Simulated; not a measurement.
# AlNH₂ (triplet): wave-function methods side by side, 6-31G

How much of the correlation energy of AlNH₂ (triplet) does each wave-function method recover here?

Program: an electronic-structure code, Gaussian basis. Level of theory: 6-31G, core rule «outside noble gas», up to 6 orbitals frozen. These are calculated values, not measurements.

To be run: UHF; CCSD(T) on ROHF; CCSD(T) on UHF; BCCD(T) on ROHF; CISD; CCSDT(Q) on ROHF; CCSDT(Q) on UHF; CISDTQ; CCSDTQ on ROHF; CCSDTQ on UHF; Full CI.

16 further runs of the same task are left out: 11 for a known fault of the program, 5 set aside as unsound or not needed.

**1. The system**

The geometry is a PBE0/def2-TZVP stationary point (not a proven minimum).

4 atoms, charge 0, spin multiplicity 3.

Atoms are counted from 1 here; the program's logs count them from 0.

Bond lengths: Al1–N2 1.771 Å, N2–H3 1.007 Å, N2–H4 1.007 Å. Angles: Al1–N2–H3 124.1°, Al1–N2–H4 124.1°, H3–N2–H4 111.7°.

In the tables R marks a restricted open-shell determinant and U an unrestricted one; energies count from the table's Hartree-Fock row.

**2. UHF**

in.yaml reads:

```yaml
crystal:
  periodic: [false, false, false]
  atoms:
    - {symbol: Al, position_ang: [0.000000, 0.000000, 0.686473]}
    - {symbol: N, position_ang: [0.000000, 0.000000, -1.084932]}
    - {symbol: H, position_ang: [0.000000, 0.833405, -1.649784]}
    - {symbol: H, position_ang: [0.000000, -0.833405, -1.649784]}
basis:
  gaussian: {orbitals: 6-31G}
magnetization: {spin_polarized: true, initial_magnetization: 2}
hamiltonian: {xc: hf}
output: {orbitals: {seedname: orbitals}}
```

Started as:

```console
> dft run in.yaml --threads 1 --pin off --events-out ev --progress --plain --max-ram 4096MiB --backend cpu
```

Standard output:

```text
Functional definition: HF
  name "HF"
  cite "Fock, Z. Phys. 61, 126 (1930) doi:10.1007/BF01340294"
  parent pbe
  exchange = exact_x
  correlation = 0
334 factors; integrals over basis functions are off by at most 2.4e-4 eV
mean field evaluation 1: about -8091.2774 eV, gradient 2.0e1 eV
mean field evaluation 2: about -8091.2802 eV, gradient 2.0e1 eV
mean field evaluation 4: about -8093.5009 eV, gradient 2.3e0 eV
mean field evaluation 8: about -8093.6374 eV, gradient 1.8e-1 eV
mean field evaluation 16: about -8093.3289 eV, gradient 8.0e-1 eV
mean field evaluation 32: about -8091.1796 eV, gradient 7.4e-1 eV
mean field evaluation 64: about -8093.6387 eV, gradient 1.7e-5 eV
mean field -8093.63868539 eV, -297.4357356229 hartree, gradient 1.7e-5 eV, S^2 2.008545; 3 other end points of the search recorded, 0 dependent functions left out
reference -8093.63868539 eV, -297.4357356229 hartree; 12, 10 occupied and 14, 16 virtual orbitals, 334 factors
Total energy: -8093.63868539 eV, -297.4357356229 hartree
```

It took 0.27 s on 1 thread of AMD EPYC 7R13, shared host.

From the report: ⟨S²⟩ of the determinant 2.009 (pure triplet: 2.00).

**3. CCSD(T) on ROHF**

Changes to in.yaml since step 2:

```diff
@@ -9,4 +9,3 @@
   gaussian: {orbitals: 6-31G}
-magnetization: {spin_polarized: true, initial_magnetization: 2}
-hamiltonian: {xc: hf}
-output: {orbitals: {seedname: orbitals}}
+magnetization: {spin_polarized: false, initial_magnetization: 2}
+correlation: {method: ccsd_t, electrons: outside_noble_gas}
```

Launched as before.

Standard output, cut to the lines that bear on the results:

```text
Functional definition: HF
  name "HF"
  cite "Fock, Z. Phys. 61, 126 (1930) doi:10.1007/BF01340294"
  parent pbe
[...]
334 factors; integrals over basis functions are off by at most 2.4e-4 eV
[...]
mean field -8093.61564361 eV, -297.4348888531 hartree, gradient 7.0e-6 eV, S^2 2.000000; 13 other end points of the search recorded, 0 dependent functions left out
[...]
determinant -8093.61564361 eV, -297.4348888531 hartree, with singles and doubles -8097.45205841 eV, -297.5758744963 hartree
determinant -8092.84863793 eV, -297.4067019142 hartree, with singles and doubles -8096.50832812 eV, -297.5411930478 hartree
determinant -8091.40309236 eV, -297.3535790942 hartree, with singles and doubles -8095.01062074 eV, -297.4861533169 hartree
determinant -8091.09522337 eV, -297.3422651173 hartree, with singles and doubles -8094.69752609 eV, -297.4746473006 hartree
determinant -8090.18785731 eV, -297.3089200299 hartree, with singles and doubles -8094.28375654 eV, -297.4594415503 hartree
6 core orbitals not correlated: weight in the atoms' cores, before any rotation towards them, 1.000 or more for the frozen orbitals, at most 0.000 for the correlated occupied ones
reference -8093.61564361 eV, -297.4348888531 hartree; 6, 4 occupied and 14, 16 virtual orbitals, 334 factors
second order -3.48945245 eV of doubles, -0.00988778 eV of singles
cycle   1  -3.83646846 eV  change   -5.4e-5 eV  update   6.9e-4
[...]
cycle   6  -3.83654420 eV  change   -4.4e-6 eV  update   1.0e-5
perturbative correction -0.08259396 eV, -0.0030352720 hartree
Total energy: -8097.53478177 eV, -297.5789145238 hartree
```

Wall time 1.2 s (1 thread of AMD EPYC 7R13, shared host).

From the report: correlation -3.9191 eV; T1 0.028; largest double amplitude 0.05.

**4. CCSD(T) on UHF**

Changes to in.yaml since step 3:

```diff
@@ -9,3 +9,3 @@
   gaussian: {orbitals: 6-31G}
-magnetization: {spin_polarized: false, initial_magnetization: 2}
+magnetization: {spin_polarized: true, initial_magnetization: 2}
 correlation: {method: ccsd_t, electrons: outside_noble_gas}
```

Launched as before.

Standard output, cut to the lines that bear on the results:

```text
Functional definition: HF
  name "HF"
  cite "Fock, Z. Phys. 61, 126 (1930) doi:10.1007/BF01340294"
  parent pbe
[...]
334 factors; integrals over basis functions are off by at most 2.4e-4 eV
[...]
mean field -8093.63868539 eV, -297.4357356229 hartree, gradient 2.0e-6 eV, S^2 2.008546; 13 other end points of the search recorded, 0 dependent functions left out
determinant -8093.63868539 eV, -297.4357356229 hartree, with singles and doubles -8097.45161070 eV, -297.5758580435 hartree
determinant -8092.87210336 eV, -297.4075642526 hartree, with singles and doubles -8096.50920162 eV, -297.5412251485 hartree
determinant -8091.48654737 eV, -297.3566460092 hartree, with singles and doubles -8095.01107523 eV, -297.4861700192 hartree
determinant -8091.19442702 eV, -297.3459107843 hartree, with singles and doubles -8094.69774037 eV, -297.4746551754 hartree
determinant -8090.24372096 eV, -297.3109729810 hartree, with singles and doubles -8094.28495253 eV, -297.4594855023 hartree
6 core orbitals not correlated: weight in the atoms' cores, before any rotation towards them, 1.000 or more for the frozen orbitals, at most 0.000 for the correlated occupied ones
reference -8093.63868539 eV, -297.4357356229 hartree; 6, 4 occupied and 14, 16 virtual orbitals, 334 factors
second order -3.49676802 eV of doubles, -0.00000000 eV of singles
cycle   1  -3.81313218 eV  change   -2.1e-4 eV  update   9.3e-4
[...]
cycle   6  -3.81346579 eV  change   -1.1e-5 eV  update   9.0e-6
perturbative correction -0.08328630 eV, -0.0030607149 hartree
Total energy: -8097.53543748 eV, -297.5789386208 hartree
```

Wall time 1.4 s (1 thread of AMD EPYC 7R13, shared host).

From the report: ⟨S²⟩ of the determinant 2.009 (pure triplet: 2.00); correlation -3.8968 eV; T1 0.023; largest double amplitude 0.05.

**5. BCCD(T) on ROHF**

Changes to in.yaml since step 4:

```diff
@@ -9,3 +9,3 @@
   gaussian: {orbitals: 6-31G}
-magnetization: {spin_polarized: true, initial_magnetization: 2}
-correlation: {method: ccsd_t, electrons: outside_noble_gas}
+magnetization: {spin_polarized: false, initial_magnetization: 2}
+correlation: {method: bccd_t, electrons: outside_noble_gas}
```

Same command.

Standard output, cut to the lines that bear on the results:

```text
Functional definition: HF
  name "HF"
  cite "Fock, Z. Phys. 61, 126 (1930) doi:10.1007/BF01340294"
  parent pbe
[...]
334 factors; integrals over basis functions are off by at most 2.4e-4 eV
[...]
mean field -8093.61564361 eV, -297.4348888531 hartree, gradient 7.0e-6 eV, S^2 2.000000; 13 other end points of the search recorded, 0 dependent functions left out
[...]
determinant -8093.61564361 eV, -297.4348888531 hartree, with singles and doubles -8097.45205841 eV, -297.5758744963 hartree
determinant -8092.84863793 eV, -297.4067019142 hartree, with singles and doubles -8096.50832812 eV, -297.5411930478 hartree
determinant -8091.40309236 eV, -297.3535790942 hartree, with singles and doubles -8095.01062074 eV, -297.4861533169 hartree
determinant -8091.09522337 eV, -297.3422651173 hartree, with singles and doubles -8094.69752609 eV, -297.4746473006 hartree
determinant -8090.18785731 eV, -297.3089200299 hartree, with singles and doubles -8094.28375654 eV, -297.4594415503 hartree
6 core orbitals not correlated: weight in the atoms' cores, before any rotation towards them, 1.000 or more for the frozen orbitals, at most 0.000 for the correlated occupied ones
reference -8093.61564361 eV, -297.4348888531 hartree; 6, 4 occupied and 14, 16 virtual orbitals, 334 factors
second order -3.48945245 eV of doubles, -0.00988778 eV of singles
cycle   1  -3.81688996 eV  change    2.0e-2 eV  update   1.4e-2
[...]
cycle   9  -3.81872581 eV  change    4.5e-6 eV  update   8.8e-6
perturbative correction -0.09908031 eV, -0.0036411343 hartree
Total energy: -8097.53344973 eV, -297.5788655724 hartree
```

Wall time 1.5 s (1 thread of AMD EPYC 7R13, shared host).

From the report: correlation -3.9178 eV; largest double amplitude 0.05.

**6. CISD**

Changes to in.yaml since step 5:

```diff
@@ -10,2 +10,2 @@
 magnetization: {spin_polarized: false, initial_magnetization: 2}
-correlation: {method: bccd_t, electrons: outside_noble_gas}
+correlation: {active_space: {ras: {orbitals: [4, 2, 14], electrons: 10, max_holes: 2, max_particles: 2}, fixed_orbitals: true}}
```

Same command.

Standard output:

```text
Functional definition: HF
  name "HF"
  cite "Fock, Z. Phys. 61, 126 (1930) doi:10.1007/BF01340294"
  parent pbe
  exchange = exact_x
  correlation = 0
334 factors; integrals over basis functions are off by at most 2.4e-4 eV
mean field evaluation 1: about -8091.2921 eV, gradient 2.8e1 eV
mean field evaluation 2: about -8091.2945 eV, gradient 2.8e1 eV
mean field evaluation 4: about -8093.5614 eV, gradient 2.6e0 eV
mean field evaluation 8: about -8093.6156 eV, gradient 3.6e-4 eV
mean field evaluation 16: about -8091.4031 eV, gradient 7.9e-5 eV
mean field evaluation 32: about -8091.0952 eV, gradient 1.5e-4 eV
mean field evaluation 64: about -8092.8486 eV, gradient 6.0e-2 eV
mean field evaluation 96: about -8092.8486 eV, gradient 4.8e-5 eV
mean field -8093.61564361 eV, -297.4348888531 hartree, gradient 7.0e-6 eV, S^2 2.000000; 12 other end points of the search recorded, 0 dependent functions left out
reference -8093.61564361 eV, -297.4348888531 hartree; 12, 10 occupied and 14, 16 virtual orbitals, 334 factors
state -8097.24937191 eV, -297.5684259051 hartree
Total energy: -8097.24937191 eV, -297.5684259051 hartree
```

Wall time 1.1 s (1 thread of AMD EPYC 7R13, shared host).

From the report: 7,814 determinants.

**7. CCSDT(Q) on ROHF**

Changes to in.yaml since step 6:

```diff
@@ -10,2 +10,2 @@
 magnetization: {spin_polarized: false, initial_magnetization: 2}
-correlation: {active_space: {ras: {orbitals: [4, 2, 14], electrons: 10, max_holes: 2, max_particles: 2}, fixed_orbitals: true}}
+correlation: {method: ccsdt_q, electrons: outside_noble_gas}
```

Launched as before.

Standard output, cut to the lines that bear on the results:

```text
Functional definition: HF
  name "HF"
  cite "Fock, Z. Phys. 61, 126 (1930) doi:10.1007/BF01340294"
  parent pbe
[...]
572 factors; integrals over basis functions are off by at most 1.9e-7 eV
[...]
mean field -8093.61579297 eV, -297.4348943417 hartree, gradient 7.6e-6 eV, S^2 2.000000; 13 other end points of the search recorded, 0 dependent functions left out
[...]
determinant -8093.61579297 eV, -297.4348943417 hartree, with singles and doubles -8097.45220724 eV, -297.5758799657 hartree
determinant -8092.84883561 eV, -297.4067091788 hartree, with singles and doubles -8096.50852952 eV, -297.5412004493 hartree
determinant -8091.40325321 eV, -297.3535850054 hartree, with singles and doubles -8095.01079199 eV, -297.4861596102 hartree
determinant -8091.09541034 eV, -297.3422719886 hartree, with singles and doubles -8094.69772269 eV, -297.4746545255 hartree
determinant -8090.18807120 eV, -297.3089278902 hartree, with singles and doubles -8094.28396493 eV, -297.4594492083 hartree
6 core orbitals not correlated: weight in the atoms' cores, before any rotation towards them, 1.000 or more for the frozen orbitals, at most 0.000 for the correlated occupied ones
reference -8093.61579297 eV, -297.4348943417 hartree; 6, 4 occupied and 14, 16 virtual orbitals, 572 factors
second order -3.48948465 eV of doubles, -0.00988771 eV of singles
cycle   1  -3.61371671 eV  change   -1.1e-1 eV  update   7.6e-2
[...]
cycle  17  -3.93035213 eV  change    1.4e-7 eV  update   5.5e-7
perturbative correction -0.01119004 eV, -0.0004112265 hartree
Total energy: -8097.55733514 eV, -297.5797433448 hartree
```

Wall time 5.5 s (1 thread of AMD EPYC 7R13, shared host).

From the report: correlation -3.9415 eV; T1 0.028; largest double amplitude 0.06.

[end of part 1 of 2]
